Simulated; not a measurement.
**NH₃O (triplet): one geometry, many settings at distance O1–H3 along a hydrogen transfer = 1.443 Å**

Aim: run NH₃O (triplet) at one geometry under a spread of methods and options, and see what each costs and gives.

Computed with an electronic-structure code, Gaussian basis. Level: the settings change from run to run.

10 further runs of the same task are left out: 9 that didn't finish, 1 set aside as unsound or not needed.

## 1. What is computed

The geometry derives from fragments relaxed apart (PBE0/def2-TZVP) and kept rigid, so it is no stationary point. A hydrogen atom is moved between rigid fragments.

5 atoms, charge 0, spin multiplicity 3.

Atoms are counted from 1 here; the program's logs count them from 0.

Bond lengths: O1–H2 0.960 Å, H3–N4 1.120 Å, N4–H5 1.040 Å. Angles: H3–N4–H5 105.0°.

## 2. BCCD(T) on ROHF/cc-pVDZ

in.yaml

```yaml
crystal:
  periodic: [false, false, false]
  atoms:
    - {symbol: O, position_ang: [-1.209719, 0.002370, 0.000000]}
    - {symbol: H, position_ang: [-1.459028, 0.928945, 0.000000]}
    - {symbol: H, position_ang: [0.233281, 0.002370, 0.000000]}
    - {symbol: N, position_ang: [1.353281, 0.002370, 0.000000]}
    - {symbol: H, position_ang: [1.622363, -1.001857, 0.000000]}
basis:
  gaussian: {orbitals: cc-pVDZ}
magnetization: {spin_polarized: false, initial_magnetization: 2}
correlation: {method: bccd_t, electrons: outside_noble_gas}
scf: {lower_state_search: off}
```

Command:

```sh
$ dft run in.yaml --threads 1 --pin off --events-out ev --progress --plain --max-ram 2393MiB
```

The program printed, cut to the lines that bear on the results:

```text
Functional definition: HF
  name "HF"
  cite "Fock, Z. Phys. 61, 126 (1930) doi:10.1007/BF01340294"
  parent pbe
[...]
397 factors; integrals over basis functions are off by at most 1.4e-3 eV
[...]
mean field -3562.68436068 eV, -130.9262353810 hartree, gradient 3.0e-6 eV, S^2 2.000000; 0 other end points of the search recorded, 0 dependent functions left out
2 core orbitals not correlated: weight in the atoms' cores, before any rotation towards them, 1.000 or more for the frozen orbitals, at most 0.000 for the correlated occupied ones
reference -3562.68436068 eV, -130.9262353810 hartree; 8, 6 occupied and 33, 35 virtual orbitals, 397 factors
second order -8.42580724 eV of doubles, -0.18237341 eV of singles
cycle   1  -9.27566127 eV  change   -6.6e-1 eV  update   7.1e-2
[...]
cycle  15  -9.59052337 eV  change    2.3e-6 eV  update   7.4e-6
perturbative correction -0.19447628 eV, -0.0071468713 hartree
Total energy: -3572.46936033 eV, -131.2858274855 hartree
Checks for a lower state left out: stability, starts, cluster_reference, orbital_swaps, neighbouring_geometries, increment
```

Wall time 1.4 s (1 thread of Arm Neoverse V2, shared host).

From the report: correlation -9.7850 eV; largest double amplitude 0.04.

## 3. MP2 on ROHF/6-31G

Edit in.yaml of step 2 so:

```diff
@@ -9,5 +9,5 @@
 basis:
-  gaussian: {orbitals: cc-pVDZ}
+  gaussian: {orbitals: 6-31G}
 magnetization: {spin_polarized: false, initial_magnetization: 2}
-correlation: {method: bccd_t, electrons: outside_noble_gas}
-scf: {lower_state_search: off}
+correlation: {method: mp2, electrons: outside_noble_gas}
+output: {forces: true}
```

Launched as before.

The program printed, cut to the lines that bear on the results:

```text
Functional definition: HF
  name "HF"
  cite "Fock, Z. Phys. 61, 126 (1930) doi:10.1007/BF01340294"
  parent pbe
[...]
303 factors; integrals over basis functions are off by at most 3.4e-4 eV
[...]
mean field -3561.08549869 eV, -130.8674782863 hartree, gradient 8.7e-6 eV, S^2 2.000000; 9 other end points of the search recorded, 0 dependent functions left out
[...]
2 core orbitals not correlated: weight in the atoms' cores, before any rotation towards them, 1.000 or more for the frozen orbitals, at most 0.000 for the correlated occupied ones
reference -3561.08549869 eV, -130.8674782863 hartree; 8, 6 occupied and 14, 16 virtual orbitals, 303 factors
second order -5.04760368 eV of doubles, -0.09021089 eV of singles
[...]
Total energy: -3566.22331326 eV, -131.0562894893 hartree
Atom 0 at    -1.209719     0.002370     0.000000 Å, force    -0.544341    -1.522541    -0.000000 eV/Å
Atom 1 at    -1.459028     0.928945     0.000000 Å, force    -0.364174     1.548521    -0.000000 eV/Å
Atom 2 at     0.233281     0.002370     0.000000 Å, force     2.140008    -0.187838     0.000000 eV/Å
Atom 3 at     1.353281     0.002370     0.000000 Å, force    -1.130683     0.139305    -0.000000 eV/Å
Atom 4 at     1.622363    -1.001857     0.000000 Å, force    -0.100810     0.022553    -0.000000 eV/Å
Dipole moment:    -0.323264     0.022203    -0.000000 e Å
```

Run time: 0.57 s. Hardware: 1 thread of Arm Neoverse V2, shared host.

## 4. BCCD(T)/STO-3G

Edit in.yaml of step 3 so:

```diff
@@ -9,5 +9,6 @@
 basis:
-  gaussian: {orbitals: 6-31G}
-magnetization: {spin_polarized: false, initial_magnetization: 2}
-correlation: {method: mp2, electrons: outside_noble_gas}
+  gaussian: {orbitals: STO-3G}
+magnetization: {spin_polarized: true, initial_magnetization: 2}
+hamiltonian: {xc: {name: r2SCAN}}
+correlation: {method: bccd_t, electrons: outside_noble_gas}
 output: {forces: true}
```

The command is unchanged.

The program printed, cut to the lines that bear on the results:

```text
Functional definition: r2SCAN
  name "r2SCAN"
  cite "Furness, Kaplan, Ning, Perdew & Sun, J. Phys. Chem. Lett. 11, 8208 (2020) doi:10.1021/acs.jpclett.0c02405"
  cite "Furness, Kaplan, Ning, Perdew & Sun, J. Phys. Chem. Lett. 11, 9248 (2020) doi:10.1021/acs.jpclett.0c03077"
  parent r2scan
[...]
166 factors; integrals over basis functions are off by at most 3.1e-5 eV
[...]
mean field -3530.92328974 eV, -129.7590375520 hartree, gradient 2.8e-7 eV, S^2 2.009681; 8 other end points of the search recorded, 0 dependent functions left out
2 core orbitals not correlated: weight in the atoms' cores, before any rotation towards them, 1.000 or more for the frozen orbitals, at most 0.000 for the correlated occupied ones
reference -3514.72624759 eV, -129.1638072321 hartree; 8, 6 occupied and 3, 5 virtual orbitals, 166 factors
second order -1.74236220 eV of doubles, -0.34797015 eV of singles
cycle   1  -2.54029799 eV  change   -4.4e-1 eV  update   5.6e-2
[...]
cycle  39  -2.80089135 eV  change   -1.4e-7 eV  update   2.6e-8
perturbative correction -0.00948738 eV, -0.0003486549 hartree
[...]
Total energy: -3517.53662633 eV, -129.2670867455 hartree
Atom 0 at    -1.209719     0.002370     0.000000 Å, force     0.426553    -4.907855    -0.000140 eV/Å
Atom 1 at    -1.459028     0.928945     0.000000 Å, force    -1.153585     4.852954    -0.000017 eV/Å
Atom 2 at     0.233281     0.002370     0.000000 Å, force     0.535567    -0.667008     0.000360 eV/Å
Atom 3 at     1.353281     0.002370     0.000000 Å, force     0.262276     3.232845    -0.000187 eV/Å
Atom 4 at     1.622363    -1.001857     0.000000 Å, force    -0.070811    -2.510936    -0.000016 eV/Å
Dipole moment:    -0.281145    -0.018592     0.000005 e Å
```

It took 8 s on 1 thread of Arm Neoverse V2, shared host.

From the report: ⟨S²⟩ of the determinant 2.010 (pure triplet: 2.00); correlation -2.8104 eV; largest double amplitude 0.05.

## 5. CCSDT(Q)/6-31G

Edit in.yaml of step 4 so:

```diff
@@ -9,6 +9,5 @@
 basis:
-  gaussian: {orbitals: STO-3G}
+  gaussian: {orbitals: 6-31G}
 magnetization: {spin_polarized: true, initial_magnetization: 2}
 hamiltonian: {xc: {name: r2SCAN}}
-correlation: {method: bccd_t, electrons: outside_noble_gas}
-output: {forces: true}
+correlation: {method: ccsdt_q, electrons: valence}
```

The command is unchanged.

The program printed, cut to the lines that bear on the results:

```text
Functional definition: r2SCAN
  name "r2SCAN"
  cite "Furness, Kaplan, Ning, Perdew & Sun, J. Phys. Chem. Lett. 11, 8208 (2020) doi:10.1021/acs.jpclett.0c02405"
  cite "Furness, Kaplan, Ning, Perdew & Sun, J. Phys. Chem. Lett. 11, 9248 (2020) doi:10.1021/acs.jpclett.0c03077"
  parent r2scan
[...]
497 factors; integrals over basis functions are off by at most 5.6e-8 eV
[...]
mean field -3578.34834419 eV, -131.5018761574 hartree, gradient 2.2e-6 eV, S^2 2.011290; 7 other end points of the search recorded, 0 dependent functions left out
2 core orbitals not correlated: weight in the atoms' cores, before any rotation towards them, 1.000 or more for the frozen orbitals, at most 0.000 for the correlated occupied ones
reference -3560.51409820 eV, -130.8464797056 hartree; 8, 6 occupied and 14, 16 virtual orbitals, 497 factors
second order -5.87569681 eV of doubles, -0.36233631 eV of singles
cycle   1  -6.09418332 eV  change   -2.8e-1 eV  update   6.3e-2
[...]
cycle  23  -6.58011998 eV  change   -8.3e-9 eV  update   4.0e-7
perturbative correction -0.02000948 eV, -0.0007353349 hartree
WARN: these amplitudes may be one of several solutions (largest doubles amplitude 0.07, level shift 2.74 eV)
Total energy: -3567.11422766 eV, -131.0890299896 hartree
```

Wall time 16 s (1 thread of Arm Neoverse V2, shared host).

From the report: ⟨S²⟩ of the determinant 2.011 (pure triplet: 2.00); correlation -6.6001 eV; T1 0.031; largest double amplitude 0.07. The orbitals are Kohn-Sham ones, so correlation energy and T1 don't compare with those on Hartree-Fock orbitals. The report flags that the cluster equations may have other roots.

## 6. All runs side by side

Where basis and cores are those of an earlier UCCSDT(Q)/cc-pVDZ run (-3572.5132 eV), and the state is the same kind, the miss against it is given. † marks a result that the program doubts.

```csv
level,correlated,functions,energy (eV),from UCCSDT(Q) (meV),time
BCCD(T) on ROHF/cc-pVDZ,outside noble gas,43,-3572.4694,43.9,1.4 s
MP2 on ROHF/6-31G,outside noble gas,24,-3566.2233,,0.57 s
BCCD(T)/STO-3G (on r2SCAN orbitals),outside noble gas,13,-3517.5366,,8 s
CCSDT(Q)/6-31G (on r2SCAN orbitals) †,valence,24,-3567.1142,,16 s
```

## 7. What came out

| quantity | value |
| --- | --- |
| runs | 4 |
| quickest | MP2 on ROHF/6-31G, 0.57 s |
| slowest | CCSDT(Q)/6-31G (on r2SCAN orbitals) †, 16 s |

In words: Total energies in different bases, with other cores or another treatment of relativity can't be set against each other. CCSDT(Q)/6-31G (on r2SCAN orbitals) † took 28 times as long as MP2 on ROHF/6-31G; the jobs differ in more than the method.
